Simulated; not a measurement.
# BH3Cl (doublet): PBE, revPBE, r2SCAN over a scan of the distance Cl1–H2 along a hydrogen transfer, cc-pVDZ, part 2 of 3

Gaussian basis; cc-pVDZ, all electrons in the functionals. The steps go on from the part before.

**13. revPBE, 1.372 Å**

in.yaml

```yaml
crystal:
  periodic: [false, false, false]
  atoms:
    - {symbol: Cl, position_ang: [-0.856157, 0.000000, 0.000000]}
    - {symbol: H, position_ang: [0.515843, 0.000000, 0.000000]}
    - {symbol: B, position_ang: [2.245843, 0.000000, 0.000000]}
    - {symbol: H, position_ang: [2.754916, 0.000000, 1.077008]}
    - {symbol: H, position_ang: [2.754916, 0.000000, -1.077008]}
basis:
  gaussian: {orbitals: cc-pVDZ}
magnetization: {spin_polarized: true, initial_magnetization: 1}
hamiltonian: {xc: {name: revPBE}}
```

Run with:

```bash
dft run in.yaml --threads 1 --pin off --events-out ev --progress --plain --max-ram 2393MiB
```

Output, shortened:

```text
Functional definition: revPBE
  name "revPBE"
  cite "Zhang & Yang, Phys. Rev. Lett. 80, 890 (1998) doi:10.1103/PhysRevLett.80.890"
  cite "Perdew, Burke & Ernzerhof, Phys. Rev. Lett. 77, 3865 (1996) doi:10.1103/PhysRevLett.77.3865"
[...]
592 factors; their error is unknown
[...]
mean field -13242.50764250 eV, -486.6531797678 hartree, gradient 1.8e-5 eV, S^2 0.752551; 3 other end points of the search recorded, 0 dependent functions left out
reference -13242.50767783 eV, -486.6531810660 hartree; 13, 12 occupied and 34, 35 virtual orbitals, 592 factors
Total energy: -13242.50767783 eV, -486.6531810660 hartree
```

Run time: 2 s. Hardware: 1 thread of Intel Xeon Platinum 8375C at 2.90GHz, shared host.

From the report: ⟨S²⟩ of the determinant 0.753 (pure doublet: 0.75).

From 1.279 Å: -3.3 kcal/mol.

**14. revPBE, 1.465 Å**

in.yaml

```yaml
crystal:
  periodic: [false, false, false]
  atoms:
    - {symbol: Cl, position_ang: [-0.858059, 0.000000, 0.000000]}
    - {symbol: H, position_ang: [0.606941, 0.000000, 0.000000]}
    - {symbol: B, position_ang: [2.243941, 0.000000, 0.000000]}
    - {symbol: H, position_ang: [2.753014, 0.000000, 1.077008]}
    - {symbol: H, position_ang: [2.753014, 0.000000, -1.077008]}
basis:
  gaussian: {orbitals: cc-pVDZ}
magnetization: {spin_polarized: true, initial_magnetization: 1}
hamiltonian: {xc: {name: revPBE}}
```

Launched as before.

Output, shortened:

```text
Functional definition: revPBE
  name "revPBE"
  cite "Zhang & Yang, Phys. Rev. Lett. 80, 890 (1998) doi:10.1103/PhysRevLett.80.890"
  cite "Perdew, Burke & Ernzerhof, Phys. Rev. Lett. 77, 3865 (1996) doi:10.1103/PhysRevLett.77.3865"
[...]
592 factors; their error is unknown
[...]
mean field -13242.55368818 eV, -486.6548719154 hartree, gradient 2.2e-5 eV, S^2 0.752924; 3 other end points of the search recorded, 0 dependent functions left out
reference -13242.55372331 eV, -486.6548732062 hartree; 13, 12 occupied and 34, 35 virtual orbitals, 592 factors
Total energy: -13242.55372331 eV, -486.6548732062 hartree
```

It took 2.1 s on 1 thread of Intel Xeon Platinum 8375C at 2.90GHz, shared host.

From the report: ⟨S²⟩ of the determinant 0.753 (pure doublet: 0.75).

From 1.279 Å: -4.4 kcal/mol.

**15. revPBE, 1.559 Å**

in.yaml

```yaml
crystal:
  periodic: [false, false, false]
  atoms:
    - {symbol: Cl, position_ang: [-0.859981, 0.000000, 0.000000]}
    - {symbol: H, position_ang: [0.699019, 0.000000, 0.000000]}
    - {symbol: B, position_ang: [2.242019, 0.000000, 0.000000]}
    - {symbol: H, position_ang: [2.751092, 0.000000, 1.077008]}
    - {symbol: H, position_ang: [2.751092, 0.000000, -1.077008]}
basis:
  gaussian: {orbitals: cc-pVDZ}
magnetization: {spin_polarized: true, initial_magnetization: 1}
hamiltonian: {xc: {name: revPBE}}
```

Launched as before.

Output, shortened:

```text
Functional definition: revPBE
  name "revPBE"
  cite "Zhang & Yang, Phys. Rev. Lett. 80, 890 (1998) doi:10.1103/PhysRevLett.80.890"
  cite "Perdew, Burke & Ernzerhof, Phys. Rev. Lett. 77, 3865 (1996) doi:10.1103/PhysRevLett.77.3865"
[...]
592 factors; their error is unknown
[...]
mean field -13242.58141555 eV, -486.6558908774 hartree, gradient 2.8e-5 eV, S^2 0.753098; 6 other end points of the search recorded, 0 dependent functions left out
reference -13242.58145044 eV, -486.6558921594 hartree; 13, 12 occupied and 34, 35 virtual orbitals, 592 factors
Total energy: -13242.58145044 eV, -486.6558921594 hartree
```

Wall time 4 s (1 thread of Intel Xeon Platinum 8375C at 2.90GHz, shared host).

From the report: ⟨S²⟩ of the determinant 0.753 (pure doublet: 0.75).

From 1.279 Å: -5.0 kcal/mol.

**16. revPBE, 1.652 Å**

in.yaml

```yaml
crystal:
  periodic: [false, false, false]
  atoms:
    - {symbol: Cl, position_ang: [-0.861883, 0.000000, 0.000000]}
    - {symbol: H, position_ang: [0.790117, 0.000000, 0.000000]}
    - {symbol: B, position_ang: [2.240117, 0.000000, 0.000000]}
    - {symbol: H, position_ang: [2.749190, 0.000000, 1.077008]}
    - {symbol: H, position_ang: [2.749190, 0.000000, -1.077008]}
basis:
  gaussian: {orbitals: cc-pVDZ}
magnetization: {spin_polarized: true, initial_magnetization: 1}
hamiltonian: {xc: {name: revPBE}}
```

The command is unchanged.

Output, shortened:

```text
Functional definition: revPBE
  name "revPBE"
  cite "Zhang & Yang, Phys. Rev. Lett. 80, 890 (1998) doi:10.1103/PhysRevLett.80.890"
  cite "Perdew, Burke & Ernzerhof, Phys. Rev. Lett. 77, 3865 (1996) doi:10.1103/PhysRevLett.77.3865"
[...]
592 factors; their error is unknown
[...]
mean field -13242.62052378 eV, -486.6573280784 hartree, gradient 1.8e-5 eV, S^2 0.752908; 6 other end points of the search recorded, 0 dependent functions left out
reference -13242.62055843 eV, -486.6573293518 hartree; 13, 12 occupied and 34, 35 virtual orbitals, 592 factors
Total energy: -13242.62055843 eV, -486.6573293518 hartree
```

Run time: 2.6 s. Hardware: 1 thread of Intel Xeon Platinum 8375C at 2.90GHz, shared host.

From the report: ⟨S²⟩ of the determinant 0.753 (pure doublet: 0.75).

From 1.279 Å: -5.9 kcal/mol.

**17. revPBE, 1.745 Å**

in.yaml

```yaml
crystal:
  periodic: [false, false, false]
  atoms:
    - {symbol: Cl, position_ang: [-0.863785, 0.000000, 0.000000]}
    - {symbol: H, position_ang: [0.881215, 0.000000, 0.000000]}
    - {symbol: B, position_ang: [2.238215, 0.000000, 0.000000]}
    - {symbol: H, position_ang: [2.747288, 0.000000, 1.077008]}
    - {symbol: H, position_ang: [2.747288, 0.000000, -1.077008]}
basis:
  gaussian: {orbitals: cc-pVDZ}
magnetization: {spin_polarized: true, initial_magnetization: 1}
hamiltonian: {xc: {name: revPBE}}
```

Launched as before.

Output, shortened:

```text
Functional definition: revPBE
  name "revPBE"
  cite "Zhang & Yang, Phys. Rev. Lett. 80, 890 (1998) doi:10.1103/PhysRevLett.80.890"
  cite "Perdew, Burke & Ernzerhof, Phys. Rev. Lett. 77, 3865 (1996) doi:10.1103/PhysRevLett.77.3865"
[...]
592 factors; their error is unknown
[...]
mean field -13242.65943152 eV, -486.6587579112 hartree, gradient 3.8e-5 eV, S^2 0.752496; 6 other end points of the search recorded, 0 dependent functions left out
reference -13242.65946600 eV, -486.6587591787 hartree; 13, 12 occupied and 34, 35 virtual orbitals, 592 factors
Total energy: -13242.65946600 eV, -486.6587591787 hartree
```

Run time: 2.6 s. Hardware: 1 thread of Intel Xeon Platinum 8375C at 2.90GHz, shared host.

From the report: ⟨S²⟩ of the determinant 0.752 (pure doublet: 0.75).

From 1.279 Å: -6.8 kcal/mol.

**18. revPBE, 1.839 Å**

in.yaml

```yaml
crystal:
  periodic: [false, false, false]
  atoms:
    - {symbol: Cl, position_ang: [-0.865707, 0.000000, 0.000000]}
    - {symbol: H, position_ang: [0.973293, 0.000000, 0.000000]}
    - {symbol: B, position_ang: [2.236293, 0.000000, 0.000000]}
    - {symbol: H, position_ang: [2.745366, 0.000000, 1.077008]}
    - {symbol: H, position_ang: [2.745366, 0.000000, -1.077008]}
basis:
  gaussian: {orbitals: cc-pVDZ}
magnetization: {spin_polarized: true, initial_magnetization: 1}
hamiltonian: {xc: {name: revPBE}}
```

The command is unchanged.

Output, shortened:

```text
Functional definition: revPBE
  name "revPBE"
  cite "Zhang & Yang, Phys. Rev. Lett. 80, 890 (1998) doi:10.1103/PhysRevLett.80.890"
  cite "Perdew, Burke & Ernzerhof, Phys. Rev. Lett. 77, 3865 (1996) doi:10.1103/PhysRevLett.77.3865"
[...]
592 factors; their error is unknown
[...]
mean field -13242.65325603 eV, -486.6585309664 hartree, gradient 4.7e-5 eV, S^2 0.752093; 8 other end points of the search recorded, 0 dependent functions left out
reference -13242.65329045 eV, -486.6585322314 hartree; 13, 12 occupied and 34, 35 virtual orbitals, 592 factors
Total energy: -13242.65329045 eV, -486.6585322314 hartree
```

It took 3 s on 1 thread of Intel Xeon Platinum 8375C at 2.90GHz, shared host.

From the report: ⟨S²⟩ of the determinant 0.752 (pure doublet: 0.75).

From 1.279 Å: -6.7 kcal/mol.

**19. revPBE, 1.932 Å**

in.yaml

```yaml
crystal:
  periodic: [false, false, false]
  atoms:
    - {symbol: Cl, position_ang: [-0.867609, 0.000000, 0.000000]}
    - {symbol: H, position_ang: [1.064391, 0.000000, 0.000000]}
    - {symbol: B, position_ang: [2.234391, 0.000000, 0.000000]}
    - {symbol: H, position_ang: [2.743464, 0.000000, 1.077008]}
    - {symbol: H, position_ang: [2.743464, 0.000000, -1.077008]}
basis:
  gaussian: {orbitals: cc-pVDZ}
magnetization: {spin_polarized: true, initial_magnetization: 1}
hamiltonian: {xc: {name: revPBE}}
```

Same command.

Output, shortened:

```text
Functional definition: revPBE
  name "revPBE"
  cite "Zhang & Yang, Phys. Rev. Lett. 80, 890 (1998) doi:10.1103/PhysRevLett.80.890"
  cite "Perdew, Burke & Ernzerhof, Phys. Rev. Lett. 77, 3865 (1996) doi:10.1103/PhysRevLett.77.3865"
[...]
592 factors; their error is unknown
[...]
mean field -13242.53058124 eV, -486.6540227508 hartree, gradient 1.8e-5 eV, S^2 0.751817; 7 other end points of the search recorded, 0 dependent functions left out
reference -13242.53061568 eV, -486.6540240164 hartree; 13, 12 occupied and 34, 35 virtual orbitals, 592 factors
Total energy: -13242.53061568 eV, -486.6540240164 hartree
```

Wall time 3.2 s (1 thread of Intel Xeon Platinum 8375C at 2.90GHz, shared host).

From the report: ⟨S²⟩ of the determinant 0.752 (pure doublet: 0.75).

From 1.279 Å: -3.8 kcal/mol.

**20. r2SCAN, 1.189 Å**

in.yaml

```yaml
crystal:
  periodic: [false, false, false]
  atoms:
    - {symbol: Cl, position_ang: [-0.852415, 0.000000, 0.000000]}
    - {symbol: H, position_ang: [0.336585, 0.000000, 0.000000]}
    - {symbol: B, position_ang: [2.249585, 0.000000, 0.000000]}
    - {symbol: H, position_ang: [2.758659, 0.000000, 1.077008]}
    - {symbol: H, position_ang: [2.758659, 0.000000, -1.077008]}
basis:
  gaussian: {orbitals: cc-pVDZ}
magnetization: {spin_polarized: true, initial_magnetization: 1}
hamiltonian: {xc: {name: r2SCAN}}
output: {forces: true}
```

The command is unchanged.

Output:

```text
Functional definition: r2SCAN
  name "r2SCAN"
  cite "Furness, Kaplan, Ning, Perdew & Sun, J. Phys. Chem. Lett. 11, 8208 (2020) doi:10.1021/acs.jpclett.0c02405"
  cite "Furness, Kaplan, Ning, Perdew & Sun, J. Phys. Chem. Lett. 11, 9248 (2020) doi:10.1021/acs.jpclett.0c03077"
  parent r2scan
  parameter k0 = 0.174
  parameter k1 = 0.065
  parameter a1 = 4.9479
  exchange = r2scan_x(k0 = k0, k1 = k1, a1 = a1)
  correlation = r2scan_c
592 factors; their error is unknown
mean field evaluation 1: about -13242.6054 eV, gradient 8.8e0 eV
mean field evaluation 2: about -13243.0055 eV, gradient 5.3e0 eV
mean field evaluation 4: about -13243.1595 eV, gradient 2.0e-1 eV
mean field evaluation 8: about -13243.1241 eV, gradient 3.2e-2 eV
mean field evaluation 16: about -13243.1241 eV, gradient 1.3e-5 eV
mean field -13243.12410930 eV, -486.6758345047 hartree, gradient 1.3e-5 eV, S^2 0.753553; 1 other end points of the search recorded, 0 dependent functions left out
the calculation of the forces begins
reference -13243.12411808 eV, -486.6758348275 hartree; 13, 12 occupied and 34, 35 virtual orbitals, 592 factors
Total energy: -13243.12411808 eV, -486.6758348275 hartree
Atom 0 at    -0.852415     0.000000     0.000000 Å, force    -5.910626    -0.000000    -0.000000 eV/Å
Atom 1 at     0.336585     0.000000     0.000000 Å, force     5.492134     0.000000    -0.000000 eV/Å
Atom 2 at     2.249585     0.000000     0.000000 Å, force     0.318900     0.000000     0.000000 eV/Å
Atom 3 at     2.758659     0.000000     1.077008 Å, force     0.049796    -0.000000     0.260223 eV/Å
Atom 4 at     2.758659     0.000000    -1.077008 Å, force     0.049796    -0.000000    -0.260223 eV/Å
Dipole moment:     0.471548     0.000000     0.000000 e Å
```

Run time: 2.4 s. Hardware: 1 thread of Intel Xeon Platinum 8375C at 2.90GHz, shared host.

From the report: ⟨S²⟩ of the determinant 0.754 (pure doublet: 0.75).

**21. r2SCAN, 1.279 Å**

in.yaml

```yaml
crystal:
  periodic: [false, false, false]
  atoms:
    - {symbol: Cl, position_ang: [-0.854251, 0.000000, 0.000000]}
    - {symbol: H, position_ang: [0.424549, 0.000000, 0.000000]}
    - {symbol: B, position_ang: [2.247749, 0.000000, 0.000000]}
    - {symbol: H, position_ang: [2.756822, 0.000000, 1.077008]}
    - {symbol: H, position_ang: [2.756822, 0.000000, -1.077008]}
basis:
  gaussian: {orbitals: cc-pVDZ}
magnetization: {spin_polarized: true, initial_magnetization: 1}
hamiltonian: {xc: {name: r2SCAN}}
```

The command is unchanged.

Output, shortened:

```text
Functional definition: r2SCAN
  name "r2SCAN"
  cite "Furness, Kaplan, Ning, Perdew & Sun, J. Phys. Chem. Lett. 11, 8208 (2020) doi:10.1021/acs.jpclett.0c02405"
  cite "Furness, Kaplan, Ning, Perdew & Sun, J. Phys. Chem. Lett. 11, 9248 (2020) doi:10.1021/acs.jpclett.0c03077"
  parent r2scan
[...]
592 factors; their error is unknown
[...]
mean field -13243.45225097 eV, -486.6878934888 hartree, gradient 2.0e-5 eV, S^2 0.753938; 1 other end points of the search recorded, 0 dependent functions left out
reference -13243.45225971 eV, -486.6878938101 hartree; 13, 12 occupied and 34, 35 virtual orbitals, 592 factors
Total energy: -13243.45225971 eV, -486.6878938101 hartree
```

Run time: 2 s. Hardware: 1 thread of Intel Xeon Platinum 8375C at 2.90GHz, shared host.

From the report: ⟨S²⟩ of the determinant 0.754 (pure doublet: 0.75).

**22. r2SCAN, 1.372 Å**

in.yaml

```yaml
crystal:
  periodic: [false, false, false]
  atoms:
    - {symbol: Cl, position_ang: [-0.856157, 0.000000, 0.000000]}
    - {symbol: H, position_ang: [0.515843, 0.000000, 0.000000]}
    - {symbol: B, position_ang: [2.245843, 0.000000, 0.000000]}
    - {symbol: H, position_ang: [2.754916, 0.000000, 1.077008]}
    - {symbol: H, position_ang: [2.754916, 0.000000, -1.077008]}
basis:
  gaussian: {orbitals: cc-pVDZ}
magnetization: {spin_polarized: true, initial_magnetization: 1}
hamiltonian: {xc: {name: r2SCAN}}
output: {forces: true}
```

The command is unchanged.

Output:

```text
Functional definition: r2SCAN
  name "r2SCAN"
  cite "Furness, Kaplan, Ning, Perdew & Sun, J. Phys. Chem. Lett. 11, 8208 (2020) doi:10.1021/acs.jpclett.0c02405"
  cite "Furness, Kaplan, Ning, Perdew & Sun, J. Phys. Chem. Lett. 11, 9248 (2020) doi:10.1021/acs.jpclett.0c03077"
  parent r2scan
  parameter k0 = 0.174
  parameter k1 = 0.065
  parameter a1 = 4.9479
  exchange = r2scan_x(k0 = k0, k1 = k1, a1 = a1)
  correlation = r2scan_c
592 factors; their error is unknown
mean field evaluation 1: about -13243.1246 eV, gradient 8.0e0 eV
mean field evaluation 2: about -13243.4709 eV, gradient 4.8e0 eV
mean field evaluation 4: about -13243.5982 eV, gradient 5.3e-1 eV
mean field evaluation 8: about -13243.5634 eV, gradient 9.0e-2 eV
mean field evaluation 16: about -13243.5634 eV, gradient 2.7e-5 eV
mean field -13243.56340572 eV, -486.6919783504 hartree, gradient 2.7e-5 eV, S^2 0.754624; 0 other end points of the search recorded, 0 dependent functions left out
the calculation of the forces begins
reference -13243.56341440 eV, -486.6919786697 hartree; 13, 12 occupied and 34, 35 virtual orbitals, 592 factors
Total energy: -13243.56341440 eV, -486.6919786697 hartree
Atom 0 at    -0.856157     0.000000     0.000000 Å, force    -0.396170     0.000000    -0.000000 eV/Å
Atom 1 at     0.515843     0.000000     0.000000 Å, force     0.471892    -0.000000    -0.000000 eV/Å
Atom 2 at     2.245843     0.000000     0.000000 Å, force    -0.049048    -0.000000     0.000000 eV/Å
Atom 3 at     2.754916     0.000000     1.077008 Å, force    -0.013337     0.000000     0.246342 eV/Å
Atom 4 at     2.754916     0.000000    -1.077008 Å, force    -0.013337     0.000000    -0.246342 eV/Å
Dipole moment:     0.621632    -0.000000     0.000000 e Å
```

Wall time 2.5 s (1 thread of Intel Xeon Platinum 8375C at 2.90GHz, shared host).

From the report: ⟨S²⟩ of the determinant 0.755 (pure doublet: 0.75).

From 1.279 Å: -2.6 kcal/mol.

[end of part 2 of 3]
